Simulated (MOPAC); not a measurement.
A run for MOPAC: AM1 on ClF, a point of a bond scan (R = 2.461 Å).

```
AM1 1SCF PRECISE CHARGE=0 THREADS=1
ClF

Cl    -0.00000000 1    -0.00000000 1    -0.56801217 1
F      0.00000000 1     0.00000000 1     1.89337392 1
```

Output:

```
*******************************************************************************
 **                                                                           **
 **                              MOPAC v23.2.5                                **
 **                                                                           **
 *******************************************************************************
 ** MOPAC's Digital Object Identifier: https://doi.org/10.5281/zenodo.6511958 **
 **                                                                           **
 ** Please cite the open-source release paper for use of this MOPAC version:  **
 ** J. E. Moussa and J. J. P. Stewart (2026)                                  **
 ** MOPAC: An open-source semiempirical molecular orbital program             **
 ** J. Open Source Softw., 11(119), 8025, https://doi.org/10.21105/joss.08025 **
 *******************************************************************************

                              AM1 CALCULATION RESULTS

 *******************************************************************************
 *  AM1        - The AM1 Hamiltonian to be used
 *
 *
 *
 *                 CHARGE ON SYSTEM = 0
 *
 *
 *
 *  PRECISE    - TIGHTER CRITERIA TO BE USED
 *  1SCF       - DO 1 SCF AND THEN STOP
 *  THREADS=1  - MULTI-THREADING NOT USED
 *  T=         - A TIME OF 172800.0 SECONDS REQUESTED
 *  DUMP=N     - RESTART FILE WRITTEN EVERY 7200.0 SECONDS REQUESTED
 *******************************************************************************
AM1 1SCF PRECISE CHARGE=0 THREADS=1
 ClF

   ATOM   CHEMICAL          X               Y               Z
  NUMBER   SYMBOL      (ANGSTROMS)     (ANGSTROMS)     (ANGSTROMS)

     1      Cl         -0.00000000  *  -0.00000000  *  -0.56801217  *
     2       F          0.00000000  *   0.00000000  *   1.89337392  *



          CARTESIAN COORDINATES

    NO.       ATOM           X           Y           Z

     1        Cl         -0.0000     -0.0000     -0.5680
     2         F          0.0000      0.0000      1.8934

  F: (AM1): M.J.S. DEWAR AND E. G. ZOEBISCH, THEOCHEM, 180, 1 (1988).
 Cl: (AM1): M.J.S. DEWAR AND E. G. ZOEBISCH, THEOCHEM, 180, 1 (1988).

           Empirical Formula: Cl F  =     2 atoms



      MOLECULAR POINT GROUP   :   C*v


      RHF CALCULATION, NO. OF DOUBLY OCCUPIED LEVELS = 7


 -------------------------------------------------------------------------------
 AM1 1SCF PRECISE CHARGE=0 THREADS=1
 ClF



     1SCF WAS SPECIFIED, SO BFGS WAS NOT USED
     SCF FIELD WAS ACHIEVED


                              AM1 CALCULATION
                                                       MOPAC v23.2.5 Linux




          FINAL HEAT OF FORMATION =        101.47264 KCAL/MOL =     424.56151 KJ/MOL


          COSMO AREA              =         73.69 SQUARE ANGSTROMS
          COSMO VOLUME            =         53.97 CUBIC ANGSTROMS

          IONIZATION POTENTIAL    =         12.898759 EV
          HOMO LUMO ENERGIES (EV) =        -12.899 -4.881
          NO. OF FILLED LEVELS    =          7
          MOLECULAR WEIGHT        =         54.4514         POINT GROUP:  C*v

          MOLECULAR DIMENSIONS (Angstroms)

            Atom       Atom       Distance
            F     2   Cl     1     2.46139
            F     2   Cl     1     0.00000
           Cl     1    F     2     0.00000


          SCF CALCULATIONS        =          1





   ATOM   CHEMICAL          X               Y               Z
  NUMBER   SYMBOL      (ANGSTROMS)     (ANGSTROMS)     (ANGSTROMS)

     1      Cl         -0.00000000  *  -0.00000000  *  -0.56801217  *
     2       F          0.00000000  *   0.00000000  *   1.89337392  *

                             CARTESIAN COORDINATES

   1   Cl       -0.000000000    -0.000000000    -0.568012170
   2    F        0.000000000     0.000000000     1.893373920


           Empirical Formula: Cl F  =     2 atoms



      MOLECULAR POINT GROUP   :   C*v


                  EIGENVALUES
 -44.77841 -37.38064 -14.89364 -14.89364 -13.01297 -12.89876 -12.89876  -4.88138


              NET ATOMIC CHARGES AND DIPOLE CONTRIBUTIONS

  ATOM NO.   TYPE          CHARGE      No. of ELECS.   s-Pop       p-Pop
    1         Cl           0.062417        6.9376     1.99975     4.93784
    2          F          -0.062417        7.0624     1.99926     5.06315
 DIPOLE           X         Y         Z       TOTAL
 POINT-CHG.     0.000     0.000    -0.738     0.738
 HYBRID         0.000    -0.000    -0.010     0.010
 SUM            0.000    -0.000    -0.748     0.748


          ATOMIC ORBITAL ELECTRON POPULATIONS

     Atom    s        px        py        pz
    1 Cl   1.99975   2.00000   2.00000   0.93784
    2  F   1.99926   2.00000   2.00000   1.06315

 **********************
 *                    *
 * JOB ENDED NORMALLY *
 *                    *
 **********************




 == MOPAC DONE ==
```

The run finished.

Cost: roughly 0.04 core-seconds.
